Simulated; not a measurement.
# C4H8O: a spread of methods and bases, part 2 of 2

Gaussian basis; the settings change from run to run.

### Step 6. PBE0-DH/def2-TZVPD

Options: high accuracy, the search for lower states set to full.

Input file in.yaml:

```yaml
crystal:
  periodic: [false, false, false]
  atoms:
    - {symbol: C, position_ang: [-1.483862, -0.016719, 1.648760]}
    - {symbol: C, position_ang: [-0.810978, -1.000473, 1.057916]}
    - {symbol: O, position_ang: [0.079733, -0.912749, 0.056412]}
    - {symbol: C, position_ang: [0.348950, 0.382568, -0.445711]}
    - {symbol: C, position_ang: [1.365316, 0.257083, -1.549489]}
    - {symbol: H, position_ang: [-2.168114, -0.264807, 2.447940]}
    - {symbol: H, position_ang: [-1.385644, 1.024637, 1.375272]}
    - {symbol: H, position_ang: [-0.934758, -2.035499, 1.359311]}
    - {symbol: H, position_ang: [-0.583600, 0.829548, -0.813164]}
    - {symbol: H, position_ang: [0.722984, 1.016101, 0.368644]}
    - {symbol: H, position_ang: [2.290501, -0.184749, -1.175085]}
    - {symbol: H, position_ang: [0.984792, -0.372160, -2.356098]}
    - {symbol: H, position_ang: [1.595080, 1.242521, -1.959909]}
basis:
  gaussian: {orbitals: def2-TZVPD}
hamiltonian: {xc: {name: PBE0-DH}}
accuracy: high
scf: {lower_state_search: full}
output: {forces: true}
```

On the command line:

```
$ dft run in.yaml --threads 4 --pin off --events-out ev --progress --plain --max-ram 10444MiB
```

The program printed, cut to the lines that bear on the results:

```text
Functional definition: PBE0-DH
  name "PBE0-DH"
  cite "Brémond & Adamo, J. Chem. Phys. 135, 024106 (2011) doi:10.1063/1.3604569"
  cite "Perdew, Burke & Ernzerhof, Phys. Rev. Lett. 77, 3865 (1996) doi:10.1103/PhysRevLett.77.3865"
[...]
4362 factors; integrals over basis functions are off by at most 3.9e-9 eV
[...]
mean field -6316.11529978 eV, -232.1129560502 hartree, gradient 4.8e-8 eV, S^2 0.000000; 0 other end points of the search recorded, 0 dependent functions left out
5 core orbitals not correlated: weight in the atoms' cores, before any rotation towards them, 1.000 or more for the frozen orbitals, at most 0.000 for the correlated occupied ones
reference -6316.11530214 eV, -232.1129561368 hartree; 15, 15 occupied and 240, 240 virtual orbitals, 4362 factors
second order -29.88622532 eV of doubles, -0.00000000 eV of singles
[...]
Atom 3 at     0.348950     0.382568    -0.445711 Å, force    -0.045160    -0.027522     0.053696 eV/Å
Atom 4 at     1.365316     0.257083    -1.549489 Å, force     0.011222    -0.016902    -0.010214 eV/Å
Atom 5 at    -2.168114    -0.264807     2.447940 Å, force     0.077112     0.007280    -0.088802 eV/Å
Atom 6 at    -1.385644     1.024637     1.375272 Å, force    -0.001046    -0.112182     0.018121 eV/Å
Atom 7 at    -0.934758    -2.035499     1.359311 Å, force     0.004542     0.129372    -0.026868 eV/Å
Atom 8 at    -0.583600     0.829548    -0.813164 Å, force     0.106733    -0.063058     0.037948 eV/Å
Atom 9 at     0.722984     1.016101     0.368644 Å, force    -0.036636    -0.083568    -0.091890 eV/Å
Atom 10 at     2.290501    -0.184749    -1.175085 Å, force    -0.103673     0.047836    -0.034817 eV/Å
Atom 11 at     0.984792    -0.372160    -2.356098 Å, force     0.035735     0.067980     0.091354 eV/Å
Atom 12 at     1.595080     1.242521    -1.959909 Å, force    -0.027860    -0.098084     0.046518 eV/Å
Dipole moment:     0.052711     0.186493    -0.087314 e Å
```

Wall time 58 s (4 threads of Arm Neoverse V1, shared host); peak memory 2 GiB.

Largest force 0.183 eV/Å, dipole 1.02 D.

### Step 7. SPW92/def2-mTZVP

Changes to in.yaml since step 6:

```diff
@@ -17,6 +17,3 @@
 basis:
-  gaussian: {orbitals: def2-TZVPD}
-hamiltonian: {xc: {name: PBE0-DH}}
-accuracy: high
-scf: {lower_state_search: full}
-output: {forces: true}
+  gaussian: {orbitals: def2-mTZVP}
+hamiltonian: {xc: {name: SPW92}}
```

Launched as before.

The program printed:

```text
Functional definition: SPW92
  name "SPW92"
  cite "Dirac, Proc. Camb. Phil. Soc. 26, 376 (1930) doi:10.1017/S0305004100016108"
  cite "Slater, Phys. Rev. 81, 385 (1951) doi:10.1103/PhysRev.81.385"
  cite "Perdew & Wang, Phys. Rev. B 45, 13244 (1992) doi:10.1103/PhysRevB.45.13244"
  exchange = slater_x
  correlation = pw_c
1240 factors; their error is unknown
mean field evaluation 1: about -6255.4927 eV, gradient 8.4e1 eV
mean field evaluation 2: about -6237.0008 eV, gradient 1.1e2 eV
mean field evaluation 4: about -6271.4232 eV, gradient 1.1e1 eV
mean field evaluation 8: about -6271.6522 eV, gradient 2.6e-1 eV
mean field evaluation 16: about -6271.5816 eV, gradient 1.1e-3 eV
mean field -6271.58162978 eV, -230.4763738636 hartree, gradient 5.7e-5 eV, S^2 0.000000; 0 other end points of the search recorded, 0 dependent functions left out
reference -6271.58167220 eV, -230.4763754226 hartree; 20, 20 occupied and 104, 104 virtual orbitals, 1240 factors
Total energy: -6271.58167220 eV, -230.4763754226 hartree
```

Run time: 0.65 s. Hardware: 4 threads of Arm Neoverse V1, shared host.

### Step 8. B3LYP/def2-SVP

Set apart from the defaults: finite nuclei, a point charge of -1.00 e beside it, high accuracy.

Changes to in.yaml since step 7:

```diff
@@ -17,3 +17,5 @@
 basis:
-  gaussian: {orbitals: def2-mTZVP}
-hamiltonian: {xc: {name: SPW92}}
+  gaussian: {orbitals: def2-SVP, nuclear_model: gaussian, point_charges: [{charge: -1.00, position_ang: [5.084, 0.179, 0.347]}]}
+hamiltonian: {xc: {name: B3LYP}}
+accuracy: high
+output: {forces: true}
```

Same command.

The program printed, cut to the lines that bear on the results:

```text
Functional definition: B3LYP
  name "B3LYP"
  cite "Stephens, Devlin, Chabalowski & Frisch, J. Phys. Chem. 98, 11623 (1994) doi:10.1021/j100096a001"
  cite "Becke, Phys. Rev. A 38, 3098 (1988) doi:10.1103/PhysRevA.38.3098"
  cite "Lee, Yang & Parr, Phys. Rev. B 37, 785 (1988) doi:10.1103/PhysRevB.37.785"
  cite "Vosko, Wilk & Nusair, Can. J. Phys. 58, 1200 (1980) doi:10.1139/p80-159"
[...]
2752 factors; integrals over basis functions are off by at most 7.9e-9 eV
[...]
mean field -6320.35083685 eV, -232.2686091667 hartree, gradient 2.4e-8 eV, S^2 0.000000; 0 other end points of the search recorded, 0 dependent functions left out
[...]
reference -6320.35088330 eV, -232.2686108734 hartree; 20, 20 occupied and 90, 90 virtual orbitals, 2752 factors
Total energy: -6320.35088330 eV, -232.2686108734 hartree
[...]
Atom 3 at     0.348950     0.382568    -0.445711 Å, force     0.321454    -0.043784    -0.170198 eV/Å
Atom 4 at     1.365316     0.257083    -1.549489 Å, force     0.066306    -0.009733     0.052445 eV/Å
Atom 5 at    -2.168114    -0.264807     2.447940 Å, force    -0.242919    -0.066068     0.295078 eV/Å
Atom 6 at    -1.385644     1.024637     1.375272 Å, force     0.041469     0.310716    -0.050369 eV/Å
Atom 7 at    -0.934758    -2.035499     1.359311 Å, force    -0.044167    -0.356959     0.133146 eV/Å
Atom 8 at    -0.583600     0.829548    -0.813164 Å, force    -0.342846     0.141826    -0.088330 eV/Å
Atom 9 at     0.722984     1.016101     0.368644 Å, force     0.138153     0.148957     0.161414 eV/Å
Atom 10 at     2.290501    -0.184749    -1.175085 Å, force     0.364552    -0.007266     0.166719 eV/Å
Atom 11 at     0.984792    -0.372160    -2.356098 Å, force    -0.190688    -0.199736    -0.280316 eV/Å
Atom 12 at     1.595080     1.242521    -1.959909 Å, force     0.119053     0.272208    -0.099988 eV/Å
Dipole moment:     0.300519     0.167165    -0.097450 e Å
```

It took 4.4 s on 4 threads of Arm Neoverse V1, shared host; peak memory 0.46 GiB.

Largest force 0.764 eV/Å, dipole 1.72 D.

### Step 9. wB97/def2-mTZVPP

This run has charge +1, multiplicity 2, restricted open-shell orbitals.

Changes to in.yaml since step 8:

```diff
@@ -17,5 +17,6 @@
 basis:
-  gaussian: {orbitals: def2-SVP, nuclear_model: gaussian, point_charges: [{charge: -1.00, position_ang: [5.084, 0.179, 0.347]}]}
-hamiltonian: {xc: {name: B3LYP}}
-accuracy: high
+  gaussian: {orbitals: def2-mTZVPP}
+total_charge: 1
+magnetization: {spin_polarized: false, initial_magnetization: 1}
+hamiltonian: {xc: {name: wB97}}
 output: {forces: true}
```

Same command.

The program printed, cut to the lines that bear on the results:

```text
Functional definition: wB97
  name "wB97"
  cite "Chai & Head-Gordon, J. Chem. Phys. 128, 084106 (2008) doi:10.1063/1.2834918"
  cite "Becke, J. Chem. Phys. 107, 8554 (1997) doi:10.1063/1.475007"
[...]
  # The coefficients of nought are those of the uniform gas.
[...]
      + integral(e_c_pw_opposite_spin*poly(b97_u_opposite, 1, cos1, cos2, cos3, cos4))
1351 factors; their error is unknown
439 factors; integrals over basis functions are off by at most 2.5e-5 eV
[...]
mean field -6316.70726564 eV, -232.1347103944 hartree, gradient 1.6e-5 eV, S^2 0.750000; 0 other end points of the search recorded, 0 dependent functions left out
[...]
reference -6316.70725754 eV, -232.1347100965 hartree; 20, 19 occupied and 120, 121 virtual orbitals, 1351 factors
Total energy: -6316.70725754 eV, -232.1347100965 hartree
[...]
Atom 3 at     0.348950     0.382568    -0.445711 Å, force     0.602564     1.871117    -0.962449 eV/Å
Atom 4 at     1.365316     0.257083    -1.549489 Å, force     0.153086    -0.152090    -0.145443 eV/Å
Atom 5 at    -2.168114    -0.264807     2.447940 Å, force    -0.128759    -0.046142     0.148384 eV/Å
Atom 6 at    -1.385644     1.024637     1.375272 Å, force    -0.007392     0.186547    -0.022876 eV/Å
Atom 7 at    -0.934758    -2.035499     1.359311 Å, force    -0.015545    -0.138684     0.036849 eV/Å
Atom 8 at    -0.583600     0.829548    -0.813164 Å, force    -0.019640    -0.176972    -0.036959 eV/Å
Atom 9 at     0.722984     1.016101     0.368644 Å, force     0.065632    -0.164246     0.039311 eV/Å
Atom 10 at     2.290501    -0.184749    -1.175085 Å, force     0.039649     0.020981     0.025298 eV/Å
Atom 11 at     0.984792    -0.372160    -2.356098 Å, force    -0.031843     0.010890    -0.039165 eV/Å
Atom 12 at     1.595080     1.242521    -1.959909 Å, force    -0.044089     0.020533     0.045645 eV/Å
Dipole moment:    -0.636041     0.098630     0.689361 e Å
```

Run time: 6.5 s. Hardware: 4 threads of Arm Neoverse V1, shared host; peak memory 0.36 GiB.

Largest force 5.965 eV/Å.

### Step 10. PBE-QIDH/cc-pVTZ-DK

Changes to in.yaml since step 9:

```diff
@@ -17,6 +17,4 @@
 basis:
-  gaussian: {orbitals: def2-mTZVPP}
-total_charge: 1
-magnetization: {spin_polarized: false, initial_magnetization: 1}
-hamiltonian: {xc: {name: wB97}}
+  gaussian: {orbitals: cc-pVTZ-DK}
+hamiltonian: {xc: {name: PBE-QIDH}}
 output: {forces: true}
```

Launched as before.

The program printed, cut to the lines that bear on the results:

```text
Functional definition: PBE-QIDH
  name "PBE-QIDH"
  cite "Brémond, Sancho-García, Pérez-Jiménez & Adamo, J. Chem. Phys. 141, 031101 (2014) doi:10.1063/1.4890314"
  cite "Perdew, Burke & Ernzerhof, Phys. Rev. Lett. 77, 3865 (1996) doi:10.1103/PhysRevLett.77.3865"
[...]
1490 factors; integrals over basis functions are off by at most 9.2e-4 eV
[...]
mean field -6312.32652383 eV, -231.9737211022 hartree, gradient 3.3e-6 eV, S^2 0.000000; 0 other end points of the search recorded, 0 dependent functions left out
5 core orbitals not correlated: weight in the atoms' cores, before any rotation towards them, 1.000 or more for the frozen orbitals, at most 0.000 for the correlated occupied ones
reference -6312.32653541 eV, -231.9737215278 hartree; 15, 15 occupied and 242, 242 virtual orbitals, 1490 factors
second order -28.01303527 eV of doubles, -0.00000000 eV of singles
[...]
Atom 3 at     0.348950     0.382568    -0.445711 Å, force    -0.119785     0.066145     0.121439 eV/Å
Atom 4 at     1.365316     0.257083    -1.549489 Å, force     0.057339    -0.039777    -0.057577 eV/Å
Atom 5 at    -2.168114    -0.264807     2.447940 Å, force     0.131346     0.017125    -0.150623 eV/Å
Atom 6 at    -1.385644     1.024637     1.375272 Å, force     0.001174    -0.194858     0.028732 eV/Å
Atom 7 at    -0.934758    -2.035499     1.359311 Å, force     0.011925     0.210848    -0.047985 eV/Å
Atom 8 at    -0.583600     0.829548    -0.813164 Å, force     0.172758    -0.091229     0.066400 eV/Å
Atom 9 at     0.722984     1.016101     0.368644 Å, force    -0.066088    -0.125398    -0.149690 eV/Å
Atom 10 at     2.290501    -0.184749    -1.175085 Å, force    -0.177045     0.076814    -0.055186 eV/Å
Atom 11 at     0.984792    -0.372160    -2.356098 Å, force     0.057675     0.110632     0.157208 eV/Å
Atom 12 at     1.595080     1.242521    -1.959909 Å, force    -0.045945    -0.164683     0.077085 eV/Å
Dipole moment:     0.050406     0.174563    -0.082892 e Å
```

Run time: 15 s. Hardware: 4 threads of Arm Neoverse V1, shared host; peak memory 0.88 GiB.

Largest force 0.217 eV/Å, dipole 0.96 D.

### Step 11. The runs in one table

```csv
level,charge,multiplicity,geometry,functions,energy (eV),time
PBE/def2-SVPD,0,1,relaxed,167,-6312.410,1.4 s
BLYP/cc-pVTZ,0,1,shaken,262,-6324.326,4.1 s
PBE/def2-mTZVP,0,3,"relaxed, point charge",124,-6314.452,4.1 s
RPA/aug-pcseg-2,1,2,"scaled, point charge",414,-6314.584,3.3 min
PBE0-DH/def2-TZVPD,0,1,relaxed,260,-6319.851,58 s
SPW92/def2-mTZVP,0,1,relaxed,124,-6271.582,0.65 s
B3LYP/def2-SVP,0,1,"relaxed, point charge",110,-6320.351,4.4 s
wB97/def2-mTZVPP,1,2,relaxed,140,-6316.707,6.5 s
PBE-QIDH/cc-pVTZ-DK,0,1,relaxed,262,-6321.664,15 s
```

### Step 12. Summary of results

What follows sums up all 2 parts.

| quantity | value |
| --- | --- |
| runs | 9 |
| quickest | SPW92/def2-mTZVP, 0.65 s |
| slowest | RPA/aug-pcseg-2, 3.3 min |
| spread of total energies, same state and geometry | 50.1 eV |
| dipole, same state and geometry | 0.96 to 1.04 D |

RPA/aug-pcseg-2 took 308 times as long as SPW92/def2-mTZVP. The jobs differ in tasks and options as well as level. The totals spread over 50 eV; they can't be compared across methods or bases. At the PBE0-D4/def2-TZVP geometry and in the same state, runs without warnings or point charges leave forces up to 0.62 eV/Å (PBE/def2-SVPD), against 6.3 eV/Å where the atoms were moved. At that geometry and state the dipole changes by 8 % between the lowest and highest value.
